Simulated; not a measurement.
Q: ZnGeP2 (chalcopyrite, space group No. 122) is relaxed with plane-wave PAW r²SCAN. What lattice parameters of the conventional cell result?

A: a = 5.447 Å, c = 10.730 Å.

Q: Give the free coordinates with the occupied sites.

A: In one choice of origin and axes:

```csv
atom,site,symmetry,x,y,z
Zn,4a,-4..,0.0000,0.0000,0.0000
Ge,4b,-4..,0.0000,0.0000,0.5000
P,8d,.2.,0.2542,0.2500,0.1250
```

Q: Is it a metal or does it have a gap at this level?

A: A gap of 1.43 eV, indirect.

Measured, for comparison: gap (eV) 2.05 [pseudodirect; temperature not stated; sources disagree; as given in Sergey N. Rashkeev, Sukit Limpijumnong, Walter R. L. Lambrecht, Physical review. B, Condensed matter (1999), arXiv:cond-mat/9809378] against 1.43 (no spin–orbit coupling); a (Å) 5.463 [temperature not stated; as given in Sergey N. Rashkeev, Sukit Limpijumnong, Walter R. L. Lambrecht, Physical review. B, Condensed matter (1999), arXiv:cond-mat/9809378] against 5.447; c (Å) 10.740 [temperature not stated; as given in Sergey N. Rashkeev, Sukit Limpijumnong, Walter R. L. Lambrecht, Physical review. B, Condensed matter (1999), arXiv:cond-mat/9809378] against 10.730. The calculation is for a static lattice.

Space group I-42d (chalcopyrite). The r²SCAN relaxation kept the symmetry of its start. Scalar-relativistic: spin–orbit coupling is off unless named, which matters more the heavier the elements.

Potentials: the later of the program's two PAW sets.
